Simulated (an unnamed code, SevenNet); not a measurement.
For rock-salt SrS, the machine-learned potential SevenNet-0 (trained on PBE and PBE+U data) gives:

lattice constant a: 6.065 Å
bulk modulus: 49.5 GPa

**Question.** What does PBE0 in the unnamed code (plane waves, PAW) give for the same quantities?

**Answer.** 
- lattice constant a: 6.033 Å (falls by 0.5 %)
- bulk modulus: 51.8 GPa (increases by 4.6 %)

For comparison: lattice constant a 6.024 Å (measured, temperature not stated, not corrected to a static lattice; as tabulated in Roshan et al. (2021), arXiv:2110.13857).

Changes are worked out from the printed values.

Unless a cell is named, each level is at its own relaxed cell (SevenNet-0 27.88, PBE0 27.45 Å³/atom).

The unnamed code's density-functional and Hartree–Fock values are scalar-relativistic unless marked +SOC, with PAW data made under PBE.

The unnamed code is a quantum-chemistry and plane-wave program.
